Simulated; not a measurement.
**C₆H₄F₂: a ladder of functionals and wavefunction methods**

Aim: compute C₆H₄F₂ with functionals from several rungs and with coupled cluster, and see how far each lands from CCSD(T) at the basis-set limit for the atomisation energy.

Method: functionals in def2-TZVPP, the program's frozen cores in correlated methods; program: unnamed code, Gaussian basis.

Levels to be run: LDA (SPW92), PBE-D4, revPBE-D4, BLYP-D4, r2SCAN-D4, B97M-V, PBE0-D4, B3LYP-D4, r2SCANh-D4, r2SCAN0-D4, HSE06-D4, BHLYP-D4, CAM-B3LYP-D4, LC-ωPBE, ωB97X-V, ωB97M-V, B2PLYP, PBE-QIDH; CCSD(T)/def2-SVP; CCSD(T)/def2-TZVPP; MP2/def2-QZVPP; extrapolation to the limit; RPA on PBE.

### 1 Structure used throughout

The geometry comes from an earlier relaxation with PBE0-D4 in a triple-zeta def2 set; it is a stationary point, not always the lowest conformer.

SMILES `Fc1ccc(F)cc1`, 12 atoms, charge 0, spin multiplicity 1.

Atoms are counted from 1 here; the program's logs count them from 0.

Bond lengths: F1–C2 1.339 Å, C2–C3 1.381 Å, C2–C8 1.381 Å, C3–C4 1.386 Å, C3–H9 1.083 Å, C4–C5 1.381 Å, C4–H10 1.083 Å, C5–F6 1.339 Å, C5–C7 1.381 Å, C7–C8 1.386 Å, C7–H11 1.083 Å, C8–H12 1.083 Å. Angles: F1–C2–C3 119.0°, F1–C2–C8 119.0°, C3–C2–C8 122.1°, C2–C3–C4 119.0°, C2–C3–H9 119.7°, C4–C3–H9 121.3°, C3–C4–C5 119.0°, C3–C4–H10 121.3°, C5–C4–H10 119.7°, C4–C5–F6 119.0°, C4–C5–C7 122.1°, F6–C5–C7 119.0°, C5–C7–C8 119.0°, C5–C7–H11 119.7°, C8–C7–H11 121.3°, C2–C8–C7 119.0°, C2–C8–H12 119.7°, C7–C8–H12 121.3°.

### 2 LDA

This LDA is Slater exchange with PW92 correlation.

File in.yaml:

```yaml
crystal:
  periodic: [false, false, false]
  atoms:
    - {symbol: F, position_ang: [0.824608, -1.511637, 2.090420]}
    - {symbol: C, position_ang: [0.418971, -0.764507, 1.055472]}
    - {symbol: C, position_ang: [0.729702, 0.581193, 1.039322]}
    - {symbol: C, position_ang: [0.309820, 1.354570, -0.031998]}
    - {symbol: C, position_ang: [-0.406150, 0.755289, -1.049825]}
    - {symbol: F, position_ang: [-0.811780, 1.502417, -2.084778]}
    - {symbol: C, position_ang: [-0.716886, -0.590408, -1.033670]}
    - {symbol: C, position_ang: [-0.297005, -1.363787, 0.037650]}
    - {symbol: H, position_ang: [1.293038, 1.011922, 1.857371]}
    - {symbol: H, position_ang: [0.532469, 2.412816, -0.083221]}
    - {symbol: H, position_ang: [-1.280227, -1.021134, -1.851718]}
    - {symbol: H, position_ang: [-0.519660, -2.422031, 0.088874]}
basis:
  gaussian: {orbitals: def2-TZVPP}
hamiltonian: {xc: lda}
output: {orbitals: {seedname: orbitals}}
```

The run is started by

```
> dft run in.yaml --threads 2 --pin off --events-out ev --progress --plain --max-ram 22528MiB --backend cuda --devices 0, --max-vram 18GiB
```

Further steps of the session: PBE-D4 (GGA); revPBE-D4 (GGA); BLYP-D4 (GGA); r2SCAN-D4 (meta-GGA); B97M-V (meta-GGA); B3LYP-D4 (hybrid); r2SCANh-D4 (hybrid); r2SCAN0-D4 (hybrid); HSE06-D4 (hybrid); BHLYP-D4 (hybrid); CAM-B3LYP-D4 (range-separated); LC-ωPBE (range-separated); ωB97X-V (range-separated); ωB97M-V (range-separated); B2PLYP (double hybrid); PBE-QIDH (double hybrid); CCSD(T) in def2-SVP; CCSD(T) in def2-TZVPP; MP2 in def2-QZVPP; RPA on PBE orbitals.

Before running them: what should the planned runs give, taken together? Wanted: atomisation energy, CCSD(T)/CBS; farthest beyond LDA; mean size of error, GGA; mean size of error, meta-GGA; mean size of error, hybrid; mean size of error, range-separated; mean size of error, double hybrid; gap, smallest and largest; T1 diagnostic.

**Answer**, as computed:

| quantity | value |
| --- | --- |
| atomisation energy, CCSD(T)/CBS | 5778.0 kJ/mol |
| functionals within 28.9 kJ/mol (0.5 %) | B2PLYP |
| farthest beyond LDA | PBE-D4 (+297.8 kJ/mol) |
| mean size of error, GGA | 159.4 kJ/mol |
| mean size of error, meta-GGA | 73.5 kJ/mol |
| mean size of error, hybrid | 97.4 kJ/mol |
| mean size of error, range-separated | 50.0 kJ/mol |
| mean size of error, double hybrid | 34.5 kJ/mol |
| gap, smallest and largest | 4.30 eV (LDA (SPW92)), 10.90 eV (LC-ωPBE) |
| T1 diagnostic | 0.0115 |
| triples share of the correlation energy | 4.4 % |

**Reading.** The LDA atomisation energy is off by 1065.9 kJ/mol (18 %): it overbinds. PBE-D4 is off by +297.8 kJ/mol. Double hybrids carry the basis error of their MP2 part in triple zeta, and no dispersion term here, so their miss is partly the set-up's. By mean error the best rung here is double hybrid (34.5 kJ/mol) and the worst beyond LDA is GGA (159.4 kJ/mol). Misses under about 28.9 kJ/mol are within the doubt on the reference itself, which lacks core-valence correlation, relativity and higher excitations. Hartree-Fock recovers 73 % of the binding; the rest is correlation. CCSD(T) in def2-SVP is off by -208.9 kJ/mol, more than most functionals: a good method in a small basis is no reference. Orbital gaps span 4.3 to 10.9 eV; exact exchange widens them. Against the measured enthalpy of formation, CCSD(T)/CBS is off by +26.4 kJ/mol and PBE-D4 by -271.4 kJ/mol. Left out at every level are anharmonicity, which would lower the calculated values a little, and the spin-orbit lowering of the F, C atoms, which would raise them a little; core-valence correlation, missing in the reference, would lower it. The restricted reference is unstable towards a spin-broken one.

**Sources of the measured values.**

CRC Handbook of Chemistry and Physics reports, for the gas of C6H4F2 at 298.15 K: enthalpy of formation -306.7 kJ/mol.

Timing: 23 of the runs behind this (inputs of 12 atoms) took 1.7 to 72 s of wall time each (median 3.3 s), on one NVIDIA H100 GPU, with 2 threads of AMD EPYC 7R13. For example: CCSD(T)/def2-SVP single point, 1.7 s; BLYP-D4/def2-TZVPP single point, 2.1 s; r2SCANh-D4/def2-TZVPP single point, 3.1 s; LC-wPBE/def2-TZVPP single point, 3.5 s; MP2/def2-QZVPP single point, 3.8 s; PBE0-D4/def2-TZVP vibrational analysis, 72 s. This isn't a like-for-like benchmark. The hosts and some GPUs were shared with other jobs. The program was a development build.
